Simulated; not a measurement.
# C2H3FN+: single points off equilibrium

How do the functionals fare away from a minimum? The structure is a structure displaced at random from a GFN2-xTB minimum.

The runs use an electronic-structure code, Gaussian basis; single points in def2-TZVPP.

Cores are frozen in the correlated methods. B3LYP uses VWN-RPA correlation.

## 1. Starting geometry

7 atoms, charge 1, spin multiplicity 1.

Atoms are counted from 1 here; the program's logs count them from 0.

Bond lengths: N1–C2 1.218 Å, N1–H5 0.984 Å, C2–C3 1.479 Å, C3–F4 1.393 Å, C3–H6 1.086 Å, C3–H7 1.145 Å. Angles: C2–N1–H5 174.1°, N1–C2–C3 173.9°, C2–C3–F4 111.3°, C2–C3–H6 110.7°, C2–C3–H7 110.6°, F4–C3–H6 112.2°, F4–C3–H7 105.9°, H6–C3–H7 105.9°.

As a file:

```xyz
7
charge 1, multiplicity 1
N    -1.19780    1.20360   -0.46870
C    -0.39300    0.39150   -0.05010
C     0.59770   -0.64660    0.30920
F     0.77400   -1.55810   -0.72870
H    -1.81500    1.92240   -0.73510
H     0.32340   -1.13260    1.24080
H     1.62540   -0.17680    0.49230
```

## 2. CCSD(T)/def2-TZVPP

File run/in.yaml:

```yaml
crystal:
  periodic: [false, false, false]
  atoms:
    - {symbol: N, position_ang: [-1.197800, 1.203600, -0.468700]}
    - {symbol: C, position_ang: [-0.393000, 0.391500, -0.050100]}
    - {symbol: C, position_ang: [0.597700, -0.646600, 0.309200]}
    - {symbol: F, position_ang: [0.774000, -1.558100, -0.728700]}
    - {symbol: H, position_ang: [-1.815000, 1.922400, -0.735100]}
    - {symbol: H, position_ang: [0.323400, -1.132600, 1.240800]}
    - {symbol: H, position_ang: [1.625400, -0.176800, 0.492300]}
basis:
  gaussian: {orbitals: def2-TZVPP}
total_charge: 1
correlation: {method: ccsd_t}
output: {forces: true}
```

No record of the launch command was kept for these runs.

The program printed, shortened:

```text
Functional definition: HF
  name "HF"
  cite "Fock, Z. Phys. 61, 126 (1930) doi:10.1007/BF01340294"
  parent pbe
[...]
1026 factors; integrals over basis functions are off by at most 8.0e-4 eV
[...]
mean field -6289.11274111 eV, -231.1206303222 hartree, gradient 2.7e-6 eV, S^2 0.000000; 0 other end points of the search recorded, 0 dependent functions left out; unrestricted orbitals would lower it
4 core orbitals not correlated: weight in the atoms' cores, before any rotation towards them, 1.000 or more for the frozen orbitals, at most 0.000 for the correlated occupied ones
reference -6289.11274111 eV, -231.1206303222 hartree; 11, 11 occupied and 151, 151 virtual orbitals, 1026 factors
second order -20.64439037 eV of doubles, -0.00000000 eV of singles
cycle   1  -20.19509328 eV  change    4.5e-1 eV  update   1.2e-1
[...]
cycle  12  -20.94109338 eV  change   -6.7e-6 eV  update   3.2e-6
perturbative correction -0.92117238 eV, -0.0338524605 hartree
[...]
working
working
Total energy: -6310.97500687 eV, -231.9240537699 hartree
Atom 0 at    -1.197800     1.203600    -0.468700 Å, force     5.892336    -5.995267     3.093299 eV/Å
Atom 1 at    -0.393000     0.391500    -0.050100 Å, force    -4.836994     4.789856    -2.990072 eV/Å
Atom 2 at     0.597700    -0.646600     0.309200 Å, force     2.622984    -0.649525    -0.434200 eV/Å
Atom 3 at     0.774000    -1.558100    -0.728700 Å, force    -0.785294     1.057315     0.976234 eV/Å
Atom 4 at    -1.815000     1.922400    -0.735100 Å, force    -0.957833     1.048701    -0.401955 eV/Å
Atom 5 at     0.323400    -1.132600     1.240800 Å, force    -0.442901    -0.178684     0.012557 eV/Å
Atom 6 at     1.625400    -0.176800     0.492300 Å, force    -1.492299    -0.072395    -0.255863 eV/Å
Dipole moment:    -0.523264     0.954708     0.343630 e Å
```

Wall time 2.7 min (4 threads, shared host); peak memory 2.8 GiB.

## 3. PBE0-D4/def2-TZVPP

Changes to run/in.yaml since step 2:

```diff
@@ -13,3 +13,3 @@
 total_charge: 1
-correlation: {method: ccsd_t}
-output: {forces: true}
+hamiltonian: {xc: pbe0, dispersion: d4}
+output: {forces: true, orbitals: {seedname: orbitals}}
```

The log in run was not kept; the run's report gives a total energy of -6315.491594 eV.

Wall time 1.9 s (4 threads, shared host); peak memory 0.27 GiB.

## 4. wB97M-V/def2-TZVPP

Changes to run/in.yaml since step 3:

```diff
@@ -13,3 +13,3 @@
 total_charge: 1
-hamiltonian: {xc: pbe0, dispersion: d4}
-output: {forces: true, orbitals: {seedname: orbitals}}
+hamiltonian: {xc: {name: wB97M-V}}
+output: {forces: true}
```

The log in run was not kept; the run's report gives a total energy of -6320.333905 eV.

Wall time 6 s (4 threads, shared host); peak memory 0.35 GiB.

## 5. r2SCAN-D4/def2-TZVPP

Changes to run/in.yaml since step 4:

```diff
@@ -13,3 +13,3 @@
 total_charge: 1
-hamiltonian: {xc: {name: wB97M-V}}
+hamiltonian: {xc: r2scan, dispersion: d4}
 output: {forces: true}
```

The log in run was not kept; the run's report gives a total energy of -6319.162247 eV.

It took 2.7 s on 4 threads, shared host; peak memory 0.17 GiB.

## 6. PBE-D4/def2-TZVPP

Changes to run/in.yaml since step 5:

```diff
@@ -13,3 +13,3 @@
 total_charge: 1
-hamiltonian: {xc: r2scan, dispersion: d4}
+hamiltonian: {xc: pbe, dispersion: d4}
 output: {forces: true}
```

The program printed, shortened:

```text
Functional definition: PBE
  name "PBE"
  cite "Perdew, Burke & Ernzerhof, Phys. Rev. Lett. 77, 3865 (1996) doi:10.1103/PhysRevLett.77.3865"
[... 1 set-up line as earlier in the session ...]
[...]
848 factors; their error is unknown
[...]
mean field -6315.53571600 eV, -232.0916567390 hartree, gradient 2.1e-5 eV, S^2 0.000000; 0 other end points of the search recorded, 0 dependent functions left out
[...]
reference -6315.53574472 eV, -232.0916577945 hartree; 15, 15 occupied and 151, 151 virtual orbitals, 848 factors
Total energy: -6315.60473924 eV, -232.0941932964 hartree
Atom 0 at    -1.197800     1.203600    -0.468700 Å, force     5.805918    -5.955588     3.028141 eV/Å
Atom 1 at    -0.393000     0.391500    -0.050100 Å, force    -4.209563     4.226197    -2.628242 eV/Å
Atom 2 at     0.597700    -0.646600     0.309200 Å, force     1.725623     0.036362    -0.863178 eV/Å
Atom 3 at     0.774000    -1.558100    -0.728700 Å, force    -0.643206     0.726277     0.666904 eV/Å
Atom 4 at    -1.815000     1.922400    -0.735100 Å, force    -1.121115     1.243479    -0.484268 eV/Å
Atom 5 at     0.323400    -1.132600     1.240800 Å, force    -0.455369    -0.331706     0.409193 eV/Å
Atom 6 at     1.625400    -0.176800     0.492300 Å, force    -1.102287     0.054979    -0.128551 eV/Å
Dipole moment:    -0.450872     0.868744     0.346647 e Å
```

Wall time 1.4 s (4 threads, shared host); peak memory 0.15 GiB.

## 7. B3LYP-D4/def2-TZVPP

Changes to run/in.yaml since step 6:

```diff
@@ -13,3 +13,3 @@
 total_charge: 1
-hamiltonian: {xc: pbe, dispersion: d4}
+hamiltonian: {xc: {name: B3LYP}, dispersion: d4}
 output: {forces: true}
```

The log in run was not kept; the run's report gives a total energy of -6322.576317 eV.

Wall time 1.9 s (4 threads, shared host); peak memory 0.27 GiB.

## 8. BHLYP-D4/def2-TZVPP

Changes to run/in.yaml since step 7:

```diff
@@ -13,3 +13,3 @@
 total_charge: 1
-hamiltonian: {xc: {name: B3LYP}, dispersion: d4}
+hamiltonian: {xc: {name: BHLYP}, dispersion: d4}
 output: {forces: true}
```

The log in run was not kept; the run's report gives a total energy of -6319.108147 eV.

Run time: 2 s. Hardware: 4 threads, shared host; peak memory 0.29 GiB.

## 9. The levels compared

```
   method  RMS force component (eV/Å)  RMS error against CCSD(T) (eV/Å)  angle to CCSD(T) forces (°)
  CCSD(T)                       2.676                         reference                    reference
  PBE0-D4                       2.981                             0.393                          5.0
  wB97M-V                       3.080                             0.437                          3.4
r2SCAN-D4                       2.766                             0.263                          5.2
   PBE-D4                       2.495                             0.377                          7.3
 B3LYP-D4                       2.909                             0.319                          4.5
 BHLYP-D4                       3.451                             0.816                          4.8
```

Energy less the free neutral atoms in their ground states at the same level (atoms from separate runs):

Differences are taken before rounding.

| method | rung | energy less atoms (kJ/mol) | from CCSD(T) (kJ/mol) |
| --- | --- | --- | --- |
| PBE-D4 | GGA | -2106.0 | -211.5 |
| r2SCAN-D4 | meta-GGA | -1970.9 | -76.4 |
| PBE0-D4 | hybrid | -1985.4 | -90.9 |
| B3LYP-D4 | hybrid | -1971.4 | -76.9 |
| BHLYP-D4 | hybrid | -1828.1 | +66.3 |
| wB97M-V | range-separated hybrid | -1982.2 | -87.8 |
| Hartree-Fock | wavefunction | -1107.2 | +787.3 |
| MP2 | wavefunction | -1983.5 | -89.1 |
| CCSD | wavefunction | -1831.2 | +63.3 |
| CCSD(T) | wavefunction | -1894.5 | 0 |

What each level took, beside its miss in the forces (shared host):

```
   method     time  RMS force error (eV/Å)
  CCSD(T)  2.7 min                       0
  PBE0-D4    1.9 s                   0.393
  wB97M-V      6 s                   0.437
r2SCAN-D4    2.7 s                   0.263
   PBE-D4    1.4 s                   0.377
 B3LYP-D4    1.9 s                   0.319
 BHLYP-D4      2 s                   0.816
```

## 10. Summary of results

```
                                  quantity                                                                                             value
energy less free atoms, CCSD(T)/def2-TZVPP                                                                                    -1894.5 kJ/mol
                       RMS force component                                                              2.495 to 3.451 eV/Å over the methods
                           RMS force error  PBE0-D4 0.393, wB97M-V 0.437, r2SCAN-D4 0.263, PBE-D4 0.377, B3LYP-D4 0.319, BHLYP-D4 0.816 eV/Å
                    HOMO and LUMO, PBE0-D4                                                                               -16.17 and -8.72 eV
                             T1 diagnostic                                                                                             0.015
```

Against CCSD(T) the functionals' energies less atoms differ by -211.5 to +66.3 kJ/mol, PBE-D4 by -211.5 kJ/mol. A larger basis would deepen the CCSD(T) value, while the functionals are nearly converged already, so the order here is not reliable. For forces r2SCAN-D4 does best and BHLYP-D4 worst. Frozen-core CCSD(T) forces in triple zeta carry basis errors of their own, and this is one geometry, so small gaps rank nothing. The restricted Hartree–Fock reference is unstable towards an unrestricted one at one or more of these structures.
